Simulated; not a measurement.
# C5H10O: a spread of methods and bases

How do the results and run time of C5H10O respond when the settings are drawn wide?

Method: the settings change from run to run; program: unnamed code, Gaussian basis.

### 1 The molecule

The structure was relaxed beforehand with PBE0-D4 in a triple-zeta def2 set.

SMILES `CC1(C)COC1`, 16 atoms, charge 0, spin multiplicity 1.

Atoms are counted from 1 here; the program's logs count them from 0.

Bond lengths: C1–C2 1.514 Å, C1–H7 1.094 Å, C1–H8 1.093 Å, C1–H9 1.094 Å, C2–C3 1.514 Å, C2–C4 1.540 Å, C2–C6 1.540 Å, C3–H10 1.093 Å, C3–H11 1.094 Å, C3–H12 1.094 Å, C4–O5 1.432 Å, C4–H13 1.096 Å, C4–H14 1.096 Å, O5–C6 1.432 Å, C6–H15 1.096 Å, C6–H16 1.096 Å. Angles: C2–C1–H7 110.9°, C2–C1–H8 111.2°, C2–C1–H9 110.9°, H7–C1–H8 108.0°, H7–C1–H9 107.7°, H8–C1–H9 108.0°, C1–C2–C3 111.8°, C1–C2–C4 114.7°, C1–C2–C6 114.7°, C3–C2–C4 114.7°, C3–C2–C6 114.7°, C4–C2–C6 83.7°, C2–C3–H10 111.2°, C2–C3–H11 110.9°, C2–C3–H12 110.9°, H10–C3–H11 108.0°, H10–C3–H12 108.0°, H11–C3–H12 107.7° and more.

Coordinates:

```csv
atom,x (Å),y (Å),z (Å)
C1,-0.6579,-1.1158,0.8628
C2,0.0340,-0.0462,0.0439
C3,1.5336,-0.0591,0.2553
C4,-0.4066,0.0221,-1.4303
O5,-0.9805,1.3226,-1.2579
C6,-0.6145,1.3483,0.1263
H7,-0.2930,-2.1113,0.5933
H8,-1.7389,-1.0984,0.7038
H9,-0.4714,-0.9718,1.9311
H10,2.0236,0.7156,-0.3396
H11,1.9602,-1.0250,-0.0309
H12,1.7815,0.1150,1.3065
H13,0.4072,0.0290,-2.1644
H14,-1.1566,-0.7184,-1.7310
H15,-1.4919,1.4204,0.7792
H16,0.0710,2.1731,0.3520
```

### 2 CAM-B3LYP/cc-pVTZ-DK

This run has charge -1, multiplicity 2, density fitting with cc-pVTZ-jkfit, D3(BJ) dispersion.

Contents of in.yaml:

```yaml
crystal:
  periodic: [false, false, false]
  atoms:
    - {symbol: C, position_ang: [-0.657917, -1.115784, 0.862751]}
    - {symbol: C, position_ang: [0.034038, -0.046190, 0.043905]}
    - {symbol: C, position_ang: [1.533599, -0.059095, 0.255262]}
    - {symbol: C, position_ang: [-0.406551, 0.022055, -1.430261]}
    - {symbol: O, position_ang: [-0.980491, 1.322603, -1.257889]}
    - {symbol: C, position_ang: [-0.614483, 1.348291, 0.126280]}
    - {symbol: H, position_ang: [-0.292997, -2.111304, 0.593349]}
    - {symbol: H, position_ang: [-1.738863, -1.098372, 0.703766]}
    - {symbol: H, position_ang: [-0.471382, -0.971833, 1.931061]}
    - {symbol: H, position_ang: [2.023574, 0.715586, -0.339570]}
    - {symbol: H, position_ang: [1.960230, -1.024967, -0.030885]}
    - {symbol: H, position_ang: [1.781512, 0.114962, 1.306474]}
    - {symbol: H, position_ang: [0.407155, 0.028982, -2.164444]}
    - {symbol: H, position_ang: [-1.156554, -0.718428, -1.731014]}
    - {symbol: H, position_ang: [-1.491872, 1.420366, 0.779170]}
    - {symbol: H, position_ang: [0.071004, 2.173117, 0.352024]}
basis:
  gaussian: {orbitals: cc-pVTZ-DK, fitting: {mean_field: cc-pVTZ-jkfit}}
total_charge: -1
magnetization: {spin_polarized: true, initial_magnetization: 1}
hamiltonian: {xc: {name: CAM-B3LYP}, dispersion: d3bj}
output: {forces: true}
```

Launch:

```console
dft run in.yaml --threads 2 --pin off --events-out ev --progress --plain --max-ram 32768MiB --backend cuda --devices 0, --max-vram 18GiB
```

Output, cut to the lines that bear on the results:

```text
Functional definition: CAM-B3LYP
  name "CAM-B3LYP"
  cite "Yanai, Tew & Handy, Chem. Phys. Lett. 393, 51 (2004) doi:10.1016/j.cplett.2004.06.011"
  cite "Iikura, Tsuneda, Yanai & Hirao, J. Chem. Phys. 115, 3540 (2001) doi:10.1063/1.1383587"
  cite "Becke, Phys. Rev. A 38, 3098 (1988) doi:10.1103/PhysRevA.38.3098"
  cite "Lee, Yang & Parr, Phys. Rev. B 37, 785 (1988) doi:10.1103/PhysRevB.37.785"
  cite "Vosko, Wilk & Nusair, Can. J. Phys. 58, 1200 (1980) doi:10.1139/p80-159"
[...]
  # Exact exchange under (alpha + beta erf(omega r))/r, Becke's under what is left of 1/r.
[...]
774 factors; integrals over basis functions are off by at most 6.9e-1 eV
774 factors; integrals over basis functions are off by at most 4.6e-7 eV
[...]
mean field -7394.17900020 eV, -271.7310663028 hartree, gradient 3.3e-5 eV, S^2 0.750630; 4 other end points of the search recorded, 0 dependent functions left out
[...]
reference -7394.17915884 eV, -271.7310721328 hartree; 25, 24 occupied and 295, 296 virtual orbitals, 774 factors
Total energy: -7394.43648557 eV, -271.7405287157 hartree
Relativity: scalar
Atom 0 at    -0.657917    -1.115784     0.862751 Å, force     0.005824    -0.013547     0.012429 eV/Å
Atom 1 at     0.034038    -0.046190     0.043905 Å, force     0.013798    -0.019969     0.018785 eV/Å
Atom 2 at     1.533599    -0.059095     0.255262 Å, force     0.013004    -0.009997     0.010224 eV/Å
Atom 3 at    -0.406551     0.022055    -1.430261 Å, force    -0.002782    -0.101443    -0.187523 eV/Å
Atom 4 at    -0.980491     1.322603    -1.257889 Å, force    -0.179876     0.242046    -0.230243 eV/Å
Atom 5 at    -0.614483     1.348291     0.126280 Å, force    -0.044654     0.165913     0.126246 eV/Å
Atom 6 at    -0.292997    -2.111304     0.593349 Å, force     0.091352    -0.137725    -0.093529 eV/Å
Atom 7 at    -1.738863    -1.098372     0.703766 Å, force    -0.234656     0.006460    -0.036810 eV/Å
Atom 8 at    -0.471382    -0.971833     1.931061 Å, force     0.057131     0.080286     0.162237 eV/Å
Atom 9 at     2.023574     0.715586    -0.339570 Å, force     0.103174     0.168694    -0.129989 eV/Å
Atom 10 at     1.960230    -1.024967    -0.030885 Å, force     0.013358    -0.174515    -0.071654 eV/Å
Atom 11 at     1.781512     0.114962     1.306474 Å, force    -0.020619     0.042532     0.183198 eV/Å
Atom 12 at     0.407155     0.028982    -2.164444 Å, force     0.099424    -0.071859     0.008048 eV/Å
Atom 13 at    -1.156554    -0.718428    -1.731014 Å, force     0.003130    -0.116844     0.034758 eV/Å
Atom 14 at    -1.491872     1.420366     0.779170 Å, force    -0.006847    -0.053150     0.109530 eV/Å
Atom 15 at     0.071004     2.173117     0.352024 Å, force     0.089240    -0.006882     0.084294 eV/Å
Dipole moment:    -0.217951     0.293966    -0.279579 e Å
```

It took 6.5 s on 1 × H100 (card shared with other runs) with 2 threads of AMD EPYC 7R13, shared host; peak host memory 0.87 GiB.

Largest force 0.379 eV/Å, ⟨S²⟩ 0.751.

### 3 wB97/def2-mTZVPP

Set apart from the defaults: charge +1, multiplicity 2, a grid of angular degree 11.

in.yaml, as its differences from that of step 2:

```diff
@@ -20,6 +20,6 @@
 basis:
-  gaussian: {orbitals: cc-pVTZ-DK, fitting: {mean_field: cc-pVTZ-jkfit}}
-total_charge: -1
+  gaussian: {orbitals: def2-mTZVPP, final_grid: {core_spheres: 5, valence_spheres: 4, degree: 11}}
+total_charge: 1
 magnetization: {spin_polarized: true, initial_magnetization: 1}
-hamiltonian: {xc: {name: CAM-B3LYP}, dispersion: d3bj}
+hamiltonian: {xc: {name: wB97}}
 output: {forces: true}
```

Launch:

```console
dft run in.yaml --threads 2 --pin off --events-out ev --progress --plain --max-ram 32768MiB --backend cpu
```

Output, cut to the lines that bear on the results:

```text
Functional definition: wB97
  name "wB97"
  cite "Chai & Head-Gordon, J. Chem. Phys. 128, 084106 (2008) doi:10.1063/1.2834918"
  cite "Becke, J. Chem. Phys. 107, 8554 (1997) doi:10.1063/1.475007"
[...]
  # The coefficients of nought are those of the uniform gas.
[...]
      + integral(e_c_pw_opposite_spin*poly(b97_u_opposite, 1, cos1, cos2, cos3, cos4))
1651 factors; their error is unknown
530 factors; integrals over basis functions are off by at most 2.0e-5 eV
[...]
mean field -7386.04757916 eV, -271.4322420914 hartree, gradient 3.2e-5 eV, S^2 0.755424; 4 other end points of the search recorded, 0 dependent functions left out
[...]
reference -7386.04757165 eV, -271.4322418154 hartree; 24, 23 occupied and 145, 146 virtual orbitals, 1651 factors
Total energy: -7386.04757165 eV, -271.4322418154 hartree
[...]
Atom 6 at    -0.292997    -2.111304     0.593349 Å, force     0.008420     0.062214    -0.092521 eV/Å
Atom 7 at    -1.738863    -1.098372     0.703766 Å, force    -0.129095    -0.119773     0.084833 eV/Å
Atom 8 at    -0.471382    -0.971833     1.931061 Å, force     0.002184     0.102039    -0.045813 eV/Å
Atom 9 at     2.023574     0.715586    -0.339570 Å, force     0.191632     0.036176    -0.005257 eV/Å
Atom 10 at     1.960230    -1.024967    -0.030885 Å, force    -0.088309     0.014475    -0.065337 eV/Å
Atom 11 at     1.781512     0.114962     1.306474 Å, force    -0.094558     0.054644    -0.018177 eV/Å
Atom 12 at     0.407155     0.028982    -2.164444 Å, force    -0.089809     0.421341    -0.376563 eV/Å
Atom 13 at    -1.156554    -0.718428    -1.731014 Å, force    -0.419975     0.263517    -0.278749 eV/Å
Atom 14 at    -1.491872     1.420366     0.779170 Å, force    -0.419780     0.261716    -0.280841 eV/Å
Atom 15 at     0.071004     2.173117     0.352024 Å, force    -0.090713     0.426661    -0.370217 eV/Å
Dipole moment:    -0.131039     0.173717    -0.165518 e Å
```

Wall time 12 s (2 threads of AMD EPYC 7R13, shared host); peak memory 0.66 GiB.

Largest force 1.413 eV/Å, ⟨S²⟩ 0.755.

### 4 wB97M-V/def2-SVP

Options: atoms shaken by 0.08 Å, the search for lower states set to light.

Contents of in.yaml:

```yaml
crystal:
  periodic: [false, false, false]
  atoms:
    - {symbol: C, position_ang: [-0.578046, -1.255784, 0.857323]}
    - {symbol: C, position_ang: [0.102921, -0.028050, 0.015932]}
    - {symbol: C, position_ang: [1.499933, -0.049846, 0.163674]}
    - {symbol: C, position_ang: [-0.406442, 0.096899, -1.524724]}
    - {symbol: O, position_ang: [-1.016463, 1.282858, -1.390377]}
    - {symbol: C, position_ang: [-0.701406, 1.353077, 0.108974]}
    - {symbol: H, position_ang: [-0.292207, -2.081741, 0.647016]}
    - {symbol: H, position_ang: [-1.814006, -1.156698, 0.612893]}
    - {symbol: H, position_ang: [-0.476860, -0.945658, 1.942809]}
    - {symbol: H, position_ang: [2.101700, 0.758877, -0.232504]}
    - {symbol: H, position_ang: [1.926176, -0.974694, 0.027327]}
    - {symbol: H, position_ang: [1.865360, 0.135376, 1.326485]}
    - {symbol: H, position_ang: [0.429700, 0.025309, -2.053141]}
    - {symbol: H, position_ang: [-1.097427, -0.739769, -1.690051]}
    - {symbol: H, position_ang: [-1.563394, 1.562698, 0.706251]}
    - {symbol: H, position_ang: [-0.050580, 2.157135, 0.303682]}
basis:
  gaussian: {orbitals: def2-SVP}
hamiltonian: {xc: {name: wB97M-V}}
scf: {lower_state_search: light}
output: {forces: true}
```

The command is unchanged.

Output, cut to the lines that bear on the results:

```text
Functional definition: wB97M-V
  name "wB97M-V"
  cite "Mardirossian & Head-Gordon, J. Chem. Phys. 144, 214110 (2016) doi:10.1063/1.4952647"
  cite "Becke, J. Chem. Phys. 107, 8554 (1997) doi:10.1063/1.475007"
  cite "Vydrov & Van Voorhis, J. Chem. Phys. 133, 244103 (2010) doi:10.1063/1.3521275"
  # Of w^i u^j: cxij and so on, Table III.
[...]
  gx(w, u) = 1 - cx + cx01*u + cx10*w
  gss(w, u) = css00 + css04*u^4 + css10*w + css20*w^2 + css43*w^4*u^3
  gos(w, u) = cos00 + cos10*w + (cos20 + cos21*u)*w^2 + (cos60 + cos61*u)*w^6
[...]
      + integral(e_c_pw_mod_opposite_spin*gos(b97_w_opposite, b97_u_opposite)) + vv10(b, c)
1372 factors; integrals over basis functions are off by at most 1.3e-3 eV
372 factors; integrals over basis functions are off by at most 7.5e-6 eV
[...]
Atom 6 at    -0.292207    -2.081741     0.647016 Å, force     4.173927   -11.271246    -2.802591 eV/Å
Atom 7 at    -1.814006    -1.156698     0.612893 Å, force     3.330188    -0.536511     0.715189 eV/Å
Atom 8 at    -0.476860    -0.945658     1.942809 Å, force     0.006229    -0.791289    -0.907424 eV/Å
Atom 9 at     2.101700     0.758877    -0.232504 Å, force     0.034645     0.270225    -1.135577 eV/Å
Atom 10 at     1.926176    -0.974694     0.027327 Å, force     1.219140    -2.592708    -1.077811 eV/Å
Atom 11 at     1.865360     0.135376     1.326485 Å, force    -1.237799    -0.480860    -2.136809 eV/Å
Atom 12 at     0.429700     0.025309    -2.053141 Å, force     3.808750     0.037819    -3.595612 eV/Å
Atom 13 at    -1.097427    -0.739769    -1.690051 Å, force    -0.120369    -0.189674    -0.658239 eV/Å
Atom 14 at    -1.563394     1.562698     0.706251 Å, force    -1.153655    -0.650245     0.590429 eV/Å
Atom 15 at    -0.050580     2.157135     0.303682 Å, force     1.303038     1.499719     0.092050 eV/Å
Dipole moment:     0.237188    -0.179280     0.324954 e Å
```

Run time: 12 s. Hardware: 2 threads of AMD EPYC 7R13, shared host; peak memory 0.66 GiB.

Largest force 16.366 eV/Å, dipole 2.12 D.

### 5 revPBE0/aug-cc-pVDZ

Set apart from the defaults: atoms shaken by 0.03 Å.

Contents of in.yaml:

```yaml
crystal:
  periodic: [false, false, false]
  atoms:
    - {symbol: C, position_ang: [-0.704584, -1.106141, 0.852513]}
    - {symbol: C, position_ang: [0.068814, -0.010334, 0.025480]}
    - {symbol: C, position_ang: [1.462150, -0.065141, 0.233349]}
    - {symbol: C, position_ang: [-0.363379, 0.004095, -1.436170]}
    - {symbol: O, position_ang: [-0.967312, 1.299110, -1.276528]}
    - {symbol: C, position_ang: [-0.605768, 1.339594, 0.115581]}
    - {symbol: H, position_ang: [-0.297618, -2.121341, 0.635908]}
    - {symbol: H, position_ang: [-1.735879, -1.097534, 0.746255]}
    - {symbol: H, position_ang: [-0.468476, -0.969418, 1.922997]}
    - {symbol: H, position_ang: [2.027539, 0.727921, -0.344072]}
    - {symbol: H, position_ang: [1.954298, -1.023299, -0.029253]}
    - {symbol: H, position_ang: [1.758581, 0.097629, 1.347967]}
    - {symbol: H, position_ang: [0.429836, 0.061723, -2.194408]}
    - {symbol: H, position_ang: [-1.171258, -0.767975, -1.714194]}
    - {symbol: H, position_ang: [-1.495006, 1.377992, 0.795698]}
    - {symbol: H, position_ang: [0.055372, 2.152077, 0.374615]}
basis:
  gaussian: {orbitals: aug-cc-pVDZ}
hamiltonian: {xc: {name: revPBE0}}
output: {forces: true}
```

The command is unchanged.

Output:

```text
Functional definition: revPBE0
  name "revPBE0"
  cite "Zhang & Yang, Phys. Rev. Lett. 80, 890 (1998) doi:10.1103/PhysRevLett.80.890"
  cite "Adamo & Barone, J. Chem. Phys. 110, 6158 (1999) doi:10.1063/1.478522"
  cite "Perdew, Burke & Ernzerhof, Phys. Rev. Lett. 77, 3865 (1996) doi:10.1103/PhysRevLett.77.3865"
  parameter a = 0.25
  parameter kappa = 1.245
  parameter beta = 0.06672455060314922
  exchange = (1 - a)*pbe_x(kappa = kappa, mu = beta*pi^2/3) + a*exact_x
  correlation = pbe_c(beta = beta)
1988 factors; their error is unknown
mean field evaluation 1: about -7378.7406 eV, gradient 7.2e1 eV
mean field evaluation 2: about -7368.5463 eV, gradient 9.6e1 eV
mean field evaluation 4: about -7391.5558 eV, gradient 5.0e0 eV
mean field evaluation 8: about -7391.5957 eV, gradient 3.5e-1 eV
mean field evaluation 16: about -7391.5960 eV, gradient 2.8e-5 eV
mean field -7391.59601452 eV, -271.6361433297 hartree, gradient 2.9e-5 eV, S^2 0.000000; 0 other end points of the search recorded, 0 dependent functions left out
the calculation of the forces begins
reference -7391.59610162 eV, -271.6361465306 hartree; 24, 24 occupied and 204, 204 virtual orbitals, 1988 factors
Total energy: -7391.59610162 eV, -271.6361465306 hartree
Atom 0 at    -0.704584    -1.106141     0.852513 Å, force     3.575190    -0.107390     0.465234 eV/Å
Atom 1 at     0.068814    -0.010334     0.025480 Å, force    -3.893717    -2.102799     0.343533 eV/Å
Atom 2 at     1.462150    -0.065141     0.233349 Å, force     5.264039     0.681661     1.972799 eV/Å
Atom 3 at    -0.363379     0.004095    -1.436170 Å, force    -1.483417    -0.534368    -0.817865 eV/Å
Atom 4 at    -0.967312     1.299110    -1.276528 Å, force    -0.304683     0.626939    -0.034344 eV/Å
Atom 5 at    -0.605768     1.339594     0.115581 Å, force    -1.029931     0.082044     0.356222 eV/Å
Atom 6 at    -0.297618    -2.121341     0.635908 Å, force    -0.310528     0.399183    -0.205017 eV/Å
Atom 7 at    -1.735879    -1.097534     0.746255 Å, force    -2.314387     0.133606    -0.518784 eV/Å
Atom 8 at    -0.468476    -0.969418     1.922997 Å, force    -0.137748     0.162814    -0.037819 eV/Å
Atom 9 at     2.027539     0.727921    -0.344072 Å, force    -0.513675    -0.588900     0.461531 eV/Å
Atom 10 at     1.954298    -1.023299    -0.029253 Å, force    -0.376836     0.104928    -0.075127 eV/Å
Atom 11 at     1.758581     0.097629     1.347967 Å, force    -0.488400    -0.132512    -1.540284 eV/Å
Atom 12 at     0.429836     0.061723    -2.194408 Å, force     0.049343    -0.308096    -0.047934 eV/Å
Atom 13 at    -1.171258    -0.767975    -1.714194 Å, force     1.187344     0.800106     0.152016 eV/Å
Atom 14 at    -1.495006     1.377992     0.795698 Å, force     0.361318     0.031240    -0.443415 eV/Å
Atom 15 at     0.055372     2.152077     0.374615 Å, force     0.416090     0.751543    -0.030746 eV/Å
Dipole moment:     0.204502    -0.250952     0.253045 e Å
```

It took 11 s on 2 threads of AMD EPYC 7R13, shared host; peak memory 0.82 GiB.

Largest force 5.663 eV/Å, dipole 1.97 D.

### 6 B2PLYP/def2-SVPD

Contents of in.yaml:

```yaml
crystal:
  periodic: [false, false, false]
  atoms:
    - {symbol: C, position_ang: [-0.657917, -1.115784, 0.862751]}
    - {symbol: C, position_ang: [0.034038, -0.046190, 0.043905]}
    - {symbol: C, position_ang: [1.533599, -0.059095, 0.255262]}
    - {symbol: C, position_ang: [-0.406551, 0.022055, -1.430261]}
    - {symbol: O, position_ang: [-0.980491, 1.322603, -1.257889]}
    - {symbol: C, position_ang: [-0.614483, 1.348291, 0.126280]}
    - {symbol: H, position_ang: [-0.292997, -2.111304, 0.593349]}
    - {symbol: H, position_ang: [-1.738863, -1.098372, 0.703766]}
    - {symbol: H, position_ang: [-0.471382, -0.971833, 1.931061]}
    - {symbol: H, position_ang: [2.023574, 0.715586, -0.339570]}
    - {symbol: H, position_ang: [1.960230, -1.024967, -0.030885]}
    - {symbol: H, position_ang: [1.781512, 0.114962, 1.306474]}
    - {symbol: H, position_ang: [0.407155, 0.028982, -2.164444]}
    - {symbol: H, position_ang: [-1.156554, -0.718428, -1.731014]}
    - {symbol: H, position_ang: [-1.491872, 1.420366, 0.779170]}
    - {symbol: H, position_ang: [0.071004, 2.173117, 0.352024]}
basis:
  gaussian: {orbitals: def2-SVPD}
hamiltonian: {xc: {name: B2PLYP}}
output: {forces: true}
```

The command is unchanged.

Output, cut to the lines that bear on the results:

```text
Functional definition: B2PLYP
  name "B2PLYP"
  cite "Grimme, J. Chem. Phys. 124, 034108 (2006) doi:10.1063/1.2148954"
  cite "Becke, Phys. Rev. A 38, 3098 (1988) doi:10.1103/PhysRevA.38.3098"
  cite "Lee, Yang & Parr, Phys. Rev. B 37, 785 (1988) doi:10.1103/PhysRevB.37.785"
[...]
2021 factors; integrals over basis functions are off by at most 1.0e-3 eV
[...]
mean field -7373.14404981 eV, -270.9580461341 hartree, gradient 1.7e-6 eV, S^2 0.000000; 0 other end points of the search recorded, 0 dependent functions left out
6 core orbitals not correlated: weight in the atoms' cores, before any rotation towards them, 1.000 or more for the frozen orbitals, at most 0.000 for the correlated occupied ones
reference -7373.14423990 eV, -270.9580531198 hartree; 18, 18 occupied and 179, 179 virtual orbitals, 2021 factors
second order -30.82486294 eV of doubles, -0.00000000 eV of singles
[...]
Atom 6 at    -0.292997    -2.111304     0.593349 Å, force     0.064806    -0.179307    -0.049703 eV/Å
Atom 7 at    -1.738863    -1.098372     0.703766 Å, force    -0.187928    -0.008190    -0.018123 eV/Å
Atom 8 at    -0.471382    -0.971833     1.931061 Å, force     0.032439     0.027038     0.192448 eV/Å
Atom 9 at     2.023574     0.715586    -0.339570 Å, force     0.097453     0.129460    -0.097289 eV/Å
Atom 10 at     1.960230    -1.024967    -0.030885 Å, force     0.076761    -0.173488    -0.053082 eV/Å
Atom 11 at     1.781512     0.114962     1.306474 Å, force     0.044448     0.032830     0.189101 eV/Å
Atom 12 at     0.407155     0.028982    -2.164444 Å, force     0.116771     0.003885    -0.130489 eV/Å
Atom 13 at    -1.156554    -0.718428    -1.731014 Å, force    -0.120644    -0.109421    -0.064606 eV/Å
Atom 14 at    -1.491872     1.420366     0.779170 Å, force    -0.142359     0.029047     0.097922 eV/Å
Atom 15 at     0.071004     2.173117     0.352024 Å, force     0.094884     0.143415     0.033280 eV/Å
Dipole moment:     0.209161    -0.283099     0.269153 e Å
```

Wall time 28 s (2 threads of AMD EPYC 7R13, shared host); peak memory 0.82 GiB.

Largest force 0.430 eV/Å, dipole 2.13 D.

### 7 r2SCAN50/aug-cc-pVTZ

Set apart from the defaults: density fitting with cc-pVTZ-jkfit, a grid of angular degree 11, D4 dispersion.

in.yaml, as its differences from that of step 6:

```diff
@@ -20,4 +20,4 @@
 basis:
-  gaussian: {orbitals: def2-SVPD}
-hamiltonian: {xc: {name: B2PLYP}}
+  gaussian: {orbitals: aug-cc-pVTZ, fitting: {mean_field: cc-pVTZ-jkfit}, final_grid: {core_spheres: 5, valence_spheres: 4, degree: 11}}
+hamiltonian: {xc: {name: r2SCAN50}, dispersion: d4}
 output: {forces: true}
```

Launch:

```console
dft run in.yaml --threads 2 --pin off --events-out ev --progress --plain --max-ram 32768MiB --backend cuda --devices 0, --max-vram 18GiB
```

Output, cut to the lines that bear on the results:

```text
Functional definition: r2SCAN50
  name "r2SCAN50"
  cite "Bursch, Neugebauer, Ehlert & Grimme, J. Chem. Phys. 156, 134105 (2022) doi:10.1063/5.0086040"
  cite "Furness, Kaplan, Ning, Perdew & Sun, J. Phys. Chem. Lett. 11, 8208 (2020) doi:10.1021/acs.jpclett.0c02405"
  cite "Furness, Kaplan, Ning, Perdew & Sun, J. Phys. Chem. Lett. 11, 9248 (2020) doi:10.1021/acs.jpclett.0c03077"
  parent r2scan
[...]
774 factors; integrals over basis functions are off by at most 6.9e-1 eV
[...]
mean field -7391.33128565 eV, -271.6264147233 hartree, gradient 2.2e-5 eV, S^2 0.000000; 0 other end points of the search recorded, 0 dependent functions left out
[...]
reference -7391.33129427 eV, -271.6264150400 hartree; 24, 24 occupied and 482, 482 virtual orbitals, 774 factors
Total energy: -7391.44005293 eV, -271.6304118473 hartree
[...]
Atom 6 at    -0.292997    -2.111304     0.593349 Å, force    -0.093855     0.358060     0.041873 eV/Å
Atom 7 at    -1.738863    -1.098372     0.703766 Å, force     0.310246     0.006555     0.035730 eV/Å
Atom 8 at    -0.471382    -0.971833     1.931061 Å, force    -0.039012     0.006967    -0.370607 eV/Å
Atom 9 at     2.023574     0.715586    -0.339570 Å, force    -0.157402    -0.218975     0.165666 eV/Å
Atom 10 at     1.960230    -1.024967    -0.030885 Å, force    -0.195843     0.307386     0.070154 eV/Å
Atom 11 at     1.781512     0.114962     1.306474 Å, force    -0.140833    -0.042920    -0.340491 eV/Å
Atom 12 at     0.407155     0.028982    -2.164444 Å, force    -0.269217     0.070332     0.370269 eV/Å
Atom 13 at    -1.156554    -0.718428    -1.731014 Å, force     0.248527     0.318919     0.228715 eV/Å
Atom 14 at    -1.491872     1.420366     0.779170 Å, force     0.320111    -0.137679    -0.307159 eV/Å
Atom 15 at     0.071004     2.173117     0.352024 Å, force    -0.197804    -0.385226    -0.164394 eV/Å
Dipole moment:     0.209454    -0.283430     0.269474 e Å
```

Wall time 11 s (1 × H100 (card shared with other runs) with 2 threads of AMD EPYC 7R13, shared host); peak host memory 1 GiB.

Largest force 0.612 eV/Å, dipole 2.13 D.

(Continued in part 2 of 2.)
